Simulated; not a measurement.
# SiP+ (triplet): from Hartree-Fock to the top rungs at distance Si1–P2 = 2.390 Å, 6-31G, part 2 of 2

Gaussian basis; 6-31G, core rule «outside noble gas», up to 10 orbitals frozen. The steps go on from the part before.

## Step 11: CCSDTQ on UHF

in.yaml reads:

```yaml
crystal:
  periodic: [false, false, false]
  atoms:
    - {symbol: Si, position_ang: [0.000000, 0.000000, 0.000000]}
    - {symbol: P, position_ang: [0.000000, 0.000000, 2.390000]}
basis:
  gaussian: {orbitals: 6-31G}
total_charge: 1
magnetization: {spin_polarized: true, initial_magnetization: 2}
correlation: {method: ccsdtq, electrons: outside_noble_gas}
```

The run is started by

```
> dft run in.yaml --threads 1 --pin off --events-out ev --progress --plain --max-ram 2393MiB
```

The log of the run (excerpt; [...] marks lines left out):

```text
Functional definition: HF
  name "HF"
  cite "Fock, Z. Phys. 61, 126 (1930) doi:10.1007/BF01340294"
  parent pbe
[...]
495 factors; integrals over basis functions are off by at most 5.5e-8 eV
[...]
mean field -17122.57705096 eV, -629.2431005232 hartree, gradient 2.9e-6 eV, S^2 2.848081; 18 other end points of the search recorded, 0 dependent functions left out
determinant -17122.57705096 eV, -629.2431005232 hartree, with singles and doubles -17124.55370439 eV, -629.3157411970 hartree
determinant -17122.57298271 eV, -629.2429510177 hartree, with singles and doubles -17124.83322847 eV, -629.3260135174 hartree
determinant -17122.55696696 eV, -629.2423624500 hartree, with singles and doubles -17124.87080749 eV, -629.3273945208 hartree
determinant -17122.54098745 eV, -629.2417752138 hartree, with singles and doubles -17124.68798021 eV, -629.3206757423 hartree
[...]
determinant -17122.57298271 eV, -629.2429510177 hartree, with singles and doubles -17124.87316901 eV, -629.3274813051 hartree
determinant -17122.55696696 eV, -629.2423624500 hartree, with singles and doubles -17124.86945122 eV, -629.3273446787 hartree
determinant -17122.54098745 eV, -629.2417752138 hartree, with singles and doubles -17124.89121400 eV, -629.3281444463 hartree
determinant -17121.85431393 eV, -629.2165404273 hartree, with singles and doubles -17124.58581728 eV, -629.3169213240 hartree
10 core orbitals not correlated: weight in the atoms' cores, before any rotation towards them, 1.000 or more for the frozen orbitals, at most 0.000 for the correlated occupied ones
reference -17122.55696696 eV, -629.2423624500 hartree; 5, 3 occupied and 11, 13 virtual orbitals, 495 factors
second order -1.60835032 eV of doubles, -0.00000000 eV of singles
cycle   1  -1.97774722 eV  change   -3.7e-1 eV  update   9.9e-2
[...]
cycle  20  -2.42012971 eV  change   -3.4e-7 eV  update   5.0e-7
Total energy: -17124.97709668 eV, -629.3313005765 hartree
```

Run time: 20 s. Hardware: 1 thread of Arm Neoverse V2, shared host.

From the report: ⟨S²⟩ of the determinant 2.038 (pure triplet: 2.00); correlation -2.4201 eV; T1 0.052; largest double amplitude 0.11.

## Step 12: CASSCF and MRCISD+Q, 4 electrons in 4 orbitals

in.yaml reads:

```yaml
crystal:
  periodic: [false, false, false]
  atoms:
    - {symbol: Si, position_ang: [0.000000, 0.000000, 0.000000]}
    - {symbol: P, position_ang: [0.000000, 0.000000, 2.390000]}
basis:
  gaussian: {orbitals: 6-31G}
total_charge: 1
magnetization: {spin_polarized: false, initial_magnetization: 2}
correlation: {method: fic_mrcisd_q, electrons: outside_noble_gas, active_space: {window: {electrons: 4, orbitals: 4}}}
```

Launched as before.

The log of the run (excerpt; [...] marks lines left out):

```text
Functional definition: HF
  name "HF"
  cite "Fock, Z. Phys. 61, 126 (1930) doi:10.1007/BF01340294"
  parent pbe
[...]
280 factors; integrals over basis functions are off by at most 1.6e-4 eV
[...]
mean field -17122.49246036 eV, -629.2399918760 hartree, gradient 5.8e-6 eV, S^2 2.000000; 10 other end points of the search recorded, 0 dependent functions left out
reference -17122.49246036 eV, -629.2399918760 hartree; 15, 13 occupied and 11, 13 virtual orbitals, 280 factors
state -17123.00928186 eV, -629.2589847158 hartree
contracted CI cycle   1: correlation 0.00000000 eV, 0.0000000000 hartree, residual 6.99e0 eV
contracted CI cycle   2: correlation -1.63525390 eV, -0.0600944725 hartree, residual 1.78e0 eV
contracted CI cycle   3: correlation -1.76943751 eV, -0.0650256292 hartree, residual 5.77e-1 eV
[...]
contracted CI cycle   5: correlation -1.88707940 eV, -0.0693488888 hartree, residual 1.53e-1 eV
contracted CI cycle   6: correlation -1.88821085 eV, -0.0693904688 hartree, residual 8.06e-2 eV
contracted CI cycle   7: correlation -1.88847837 eV, -0.0694002999 hartree, residual 3.41e-2 eV
contracted CI cycle   8: correlation -1.88852264 eV, -0.0694019268 hartree, residual 1.11e-2 eV
contracted CI cycle   9: correlation -1.88852786 eV, -0.0694021186 hartree, residual 4.70e-3 eV
contracted CI cycle  10: correlation -1.88852894 eV, -0.0694021584 hartree, residual 2.55e-3 eV
contracted CI cycle  11: correlation -1.88852923 eV, -0.0694021692 hartree, residual 1.05e-3 eV
contracted CI cycle  12: correlation -1.88852928 eV, -0.0694021709 hartree, residual 4.04e-4 eV
state -17122.85407630 eV, -629.2532810168 hartree; corrected -17124.91968106 eV, -629.3291905916 hartree
state -17123.00928186 eV, -629.2589847158 hartree; corrected -17124.96368471 eV, -629.3308076959 hartree
Total energy: -17124.96368471 eV, -629.3308076959 hartree
```

Run time: 1.5 s. Hardware: 1 thread of Arm Neoverse V2, shared host.

From the report: 10 determinants; active occupations 1.94, 1.00, 1.00, 0.06.

## Step 13: CASSCF and NEVPT2, 4 electrons in 4 orbitals

Changes to in.yaml since step 12:

```diff
@@ -9,2 +9,2 @@
 magnetization: {spin_polarized: false, initial_magnetization: 2}
-correlation: {method: fic_mrcisd_q, electrons: outside_noble_gas, active_space: {window: {electrons: 4, orbitals: 4}}}
+correlation: {method: sc_nevpt2, electrons: outside_noble_gas, active_space: {window: {electrons: 4, orbitals: 4}}}
```

The command is unchanged.

The log of the run (excerpt; [...] marks lines left out):

```text
Functional definition: HF
  name "HF"
  cite "Fock, Z. Phys. 61, 126 (1930) doi:10.1007/BF01340294"
  parent pbe
[...]
280 factors; integrals over basis functions are off by at most 1.6e-4 eV
[...]
mean field -17122.49246036 eV, -629.2399918760 hartree, gradient 5.8e-6 eV, S^2 2.000000; 10 other end points of the search recorded, 0 dependent functions left out
reference -17122.49246036 eV, -629.2399918760 hartree; 15, 13 occupied and 11, 13 virtual orbitals, 280 factors
state -17123.00928186 eV, -629.2589847158 hartree
state -17123.00928186 eV, -629.2589847158 hartree; corrected -17124.24915420 eV, -629.3045491839 hartree
state -17122.85407630 eV, -629.2532810168 hartree
state -17122.85407630 eV, -629.2532810168 hartree; corrected -17124.22908904 eV, -629.3038118028 hartree
state -17123.00928186 eV, -629.2589847158 hartree; corrected -17124.24915420 eV, -629.3045491839 hartree
Total energy: -17124.24915420 eV, -629.3045491839 hartree
```

It took 0.99 s on 1 thread of Arm Neoverse V2, shared host.

From the report: 10 determinants; active occupations 1.94, 1.00, 1.00, 0.06.

## Step 14: CASSCF and MRCISD+Q, 8 electrons in 8 orbitals

in.yaml reads:

```yaml
crystal:
  periodic: [false, false, false]
  atoms:
    - {symbol: Si, position_ang: [0.000000, 0.000000, 0.000000]}
    - {symbol: P, position_ang: [0.000000, 0.000000, 2.390000]}
basis:
  gaussian: {orbitals: 6-31G}
total_charge: 1
magnetization: {spin_polarized: false, initial_magnetization: 2}
correlation: {method: fic_mrcisd_q, electrons: outside_noble_gas, active_space: {window: {electrons: 8, orbitals: 8}, shells: [{species: P, l: s, shell: 3}, {species: P, l: p, shell: 3}, {species: Si, l: s, shell: 3}, {species: Si, l: p, shell: 3}]}}
```

Same command.

The log of the run (excerpt; [...] marks lines left out):

```text
Functional definition: HF
  name "HF"
  cite "Fock, Z. Phys. 61, 126 (1930) doi:10.1007/BF01340294"
  parent pbe
[...]
495 factors; integrals over basis functions are off by at most 5.5e-8 eV
[...]
mean field -17122.49254536 eV, -629.2399949997 hartree, gradient 5.7e-6 eV, S^2 2.000000; 10 other end points of the search recorded, 0 dependent functions left out
reference -17122.49254536 eV, -629.2399949997 hartree; 15, 13 occupied and 11, 13 virtual orbitals, 495 factors
state -17124.28526438 eV, -629.3058762084 hartree
contracted CI cycle   1: correlation 0.00000000 eV, 0.0000000000 hartree, residual 4.97e0 eV
contracted CI cycle   2: correlation -0.65304060 eV, -0.0239987994 hartree, residual 9.60e-1 eV
contracted CI cycle   3: correlation -0.67614337 eV, -0.0248478107 hartree, residual 1.84e-1 eV
contracted CI cycle   4: correlation -0.67704670 eV, -0.0248810073 hartree, residual 3.99e-2 eV
contracted CI cycle   5: correlation -0.67708505 eV, -0.0248824166 hartree, residual 8.87e-3 eV
contracted CI cycle   6: correlation -0.67708702 eV, -0.0248824889 hartree, residual 1.89e-3 eV
contracted CI cycle   7: correlation -0.67708710 eV, -0.0248824921 hartree, residual 3.86e-4 eV
state -17124.28526438 eV, -629.3058762084 hartree; corrected -17124.97614914 eV, -629.3312657550 hartree
Total energy: -17124.97614914 eV, -629.3312657550 hartree
Checks for a lower state left out: starts, orbital_swaps
```

Run time: 3 s. Hardware: 1 thread of Arm Neoverse V2, shared host.

From the report: 1,184 determinants; active occupations 1.99, 1.95, 1.91, 0.98, 0.98, 0.07, 0.06, 0.06.

## Step 15: CASSCF and NEVPT2, 8 electrons in 8 orbitals

in.yaml reads:

```yaml
crystal:
  periodic: [false, false, false]
  atoms:
    - {symbol: Si, position_ang: [0.000000, 0.000000, 0.000000]}
    - {symbol: P, position_ang: [0.000000, 0.000000, 2.390000]}
basis:
  gaussian: {orbitals: 6-31G}
total_charge: 1
magnetization: {spin_polarized: false, initial_magnetization: 2}
correlation: {method: sc_nevpt2, electrons: outside_noble_gas, active_space: {window: {electrons: 8, orbitals: 8}, shells: [{species: P, l: s, shell: 3}, {species: P, l: p, shell: 3}, {species: Si, l: s, shell: 3}, {species: Si, l: p, shell: 3}]}}
```

Launched as before.

The log of the run (excerpt; [...] marks lines left out):

```text
Functional definition: HF
  name "HF"
  cite "Fock, Z. Phys. 61, 126 (1930) doi:10.1007/BF01340294"
  parent pbe
[...]
495 factors; integrals over basis functions are off by at most 5.5e-8 eV
[...]
mean field -17122.49254536 eV, -629.2399949997 hartree, gradient 5.7e-6 eV, S^2 2.000000; 10 other end points of the search recorded, 0 dependent functions left out
reference -17122.49254536 eV, -629.2399949997 hartree; 15, 13 occupied and 11, 13 virtual orbitals, 495 factors
state -17124.28526438 eV, -629.3058762084 hartree
state -17124.28526438 eV, -629.3058762084 hartree; corrected -17124.78629603 eV, -629.3242887819 hartree
Total energy: -17124.78629603 eV, -629.3242887819 hartree
Checks for a lower state left out: starts, orbital_swaps
```

Run time: 2.4 s. Hardware: 1 thread of Arm Neoverse V2, shared host.

From the report: 1,184 determinants; active occupations 1.99, 1.95, 1.91, 0.98, 0.98, 0.07, 0.06, 0.06.

## Step 16: Full CI

in.yaml reads:

```yaml
crystal:
  periodic: [false, false, false]
  atoms:
    - {symbol: Si, position_ang: [0.000000, 0.000000, 0.000000]}
    - {symbol: P, position_ang: [0.000000, 0.000000, 2.390000]}
basis:
  gaussian: {orbitals: 6-31G}
total_charge: 1
magnetization: {spin_polarized: false, initial_magnetization: 2}
correlation: {method: fci, electrons: outside_noble_gas}
```

Same command.

The log of the run (excerpt; [...] marks lines left out):

```text
Functional definition: HF
  name "HF"
  cite "Fock, Z. Phys. 61, 126 (1930) doi:10.1007/BF01340294"
  parent pbe
[...]
495 factors; integrals over basis functions are off by at most 5.5e-8 eV
[...]
mean field -17122.49254536 eV, -629.2399949997 hartree, gradient 5.7e-6 eV, S^2 2.000000; 10 other end points of the search recorded, 0 dependent functions left out
[...]
determinant -17122.49254536 eV, -629.2399949997 hartree, with singles and doubles -17124.86696444 eV, -629.3272532913 hartree
determinant -17121.35386890 eV, -629.1981494116 hartree, with singles and doubles -17124.54117568 eV, -629.3152807753 hartree
determinant -17122.49254536 eV, -629.2399949997 hartree, with singles and doubles -17124.86569515 eV, -629.3272066460 hartree
determinant -17121.35386890 eV, -629.1981494116 hartree, with singles and doubles -17124.54437868 eV, -629.3153984835 hartree
unrestricted determinant -17122.57705096 eV, -629.2431005231 hartree, S^2 2.8481
10 core orbitals not correlated: weight in the atoms' cores, before any rotation towards them, 1.000 or more for the frozen orbitals, at most 0.000 for the correlated occupied ones
reference -17122.49254536 eV, -629.2399949997 hartree; 5, 3 occupied and 11, 13 virtual orbitals, 495 factors
state -17124.97723402 eV, -629.3313056237 hartree
Total energy: -17124.97723402 eV, -629.3313056237 hartree
```

Wall time 7.5 s (1 thread of Arm Neoverse V2, shared host).

From the report: 827,648 determinants, symmetry A2.

## Step 17: How many determinants matter

Natural occupations of the FCI state about the gap (report; correlated orbitals 1 to 10): 1.977, 1.940, 1.902, 0.981, 0.981, 0.076, 0.057, 0.057, 0.008, 0.005. The count of effectively unpaired electrons, Σ n²(2 − n)², is 2.10; a single determinant of this spin has 2.

## Step 18: The ladder

The yardstick is full CI for this spin, exact in this basis with these frozen cores. Rows without a time come out of other runs: HF, MP2 and CCSD of CCSD(T), CCSDT of CCSDT(Q), CASSCF and MRCISD of the multireference runs.

Differences are taken before rounding.

```csv
method,energy from the lowest RHF (kJ/mol),from FCI (kJ/mol),time
RHF,0.0,+239.7,
UHF,-8.2,+231.6,0.69 s
RMP2,-163.2,+76.6,
UMP2,-161.4,+78.4,
CISD,-218.1,+21.6,0.87 s
RCCSD,-229.0,+10.8,
UCCSD,-229.3,+10.4,
RCCSD(T),-236.0,+3.8,1.7 s
UCCSD(T),-236.0,+3.7,3 s
BCCD(T),-235.8,+4.0,1.8 s
RCCSDT,-239.2,+0.6,
UCCSDT,-239.2,+0.5,
CISDTQ,-239.2,+0.5,2.7 s
RCCSDT(Q),-239.7,+0.1,4.1 s
UCCSDT(Q),-239.9,-0.2,6 s
RCCSDTQ,-239.7,0.0,18 s
UCCSDTQ,-239.7,0.0,20 s
CASSCF pair,-49.9,+189.9,
NEVPT2 pair,-169.5,+70.2,0.99 s
MRCISD pair,-222.1,+17.6,
MRCISD+Q pair,-238.4,+1.3,1.5 s
CASSCF valence,-173.0,+66.8,
NEVPT2 valence,-221.3,+18.4,2.4 s
MRCISD valence,-238.3,+1.4,
MRCISD+Q valence,-239.6,+0.1,3 s
FCI,-239.7,0,7.5 s
```

Among the levels timed on like hardware and quicker than the yardstick, those that no quicker one beats, quickest first: UHF (0.69 s, +231.6 kJ/mol); CISD (0.87 s, +21.6 kJ/mol); MRCISD+Q pair (1.5 s, +1.3 kJ/mol); CISDTQ (2.7 s, +0.5 kJ/mol); MRCISD+Q valence (3 s, +0.1 kJ/mol); RCCSDT(Q) (4.1 s, +0.1 kJ/mol).

## Step 19: What came out

The summary covers parts 1 to 2.

| quantity | value |
| --- | --- |
| FCI below the RHF energy | -2.4848 eV |
| RMP2 from FCI | +76.6 kJ/mol |
| UMP2 from FCI | +78.4 kJ/mol |
| RCCSD from FCI | +10.8 kJ/mol |
| RCCSD(T) from FCI | +3.8 kJ/mol |
| UCCSD(T) from FCI | +3.7 kJ/mol |
| RCCSDT(Q) from FCI | +0.1 kJ/mol |
| UCCSDT(Q) from FCI | -0.2 kJ/mol |
| NEVPT2 pair from FCI | +70.2 kJ/mol |
| MRCISD+Q pair from FCI | +1.3 kJ/mol |
| NEVPT2 valence from FCI | +18.4 kJ/mol |
| levels within 1 kcal/mol (43 meV) | RCCSD(T), UCCSD(T), BCCD(T), RCCSDT, UCCSDT, CISDTQ, RCCSDT(Q), UCCSDT(Q), RCCSDTQ, UCCSDTQ, MRCISD+Q pair, MRCISD valence, MRCISD+Q valence |
| T1 diagnostic | 0.049 |
| effectively unpaired electrons | 2.10 |

**Reading.** RCCSD(T) misses by +3.8 kJ/mol, 1.6 % of the correlation energy. The occupations are near whole numbers, but T1 = 0.049 shows that the orbitals relax strongly. Of the multireference levels listed MRCISD+Q valence comes nearest in total energy (+0.1 kJ/mol), which doesn't show that its space is the better one. Coupled cluster took another determinant than the lowest Hartree-Fock one. These misses are within one basis, not against nature; the frozen cores of restricted and unrestricted runs differ, which can shift their rows.

For cost: RCCSDT(Q) gets within 0.1 kJ/mol in 4.1 s, where FCI took 7.5 s; the quickest level in the cost chart, UHF, takes 0.69 s and misses by 231.6 kJ/mol.
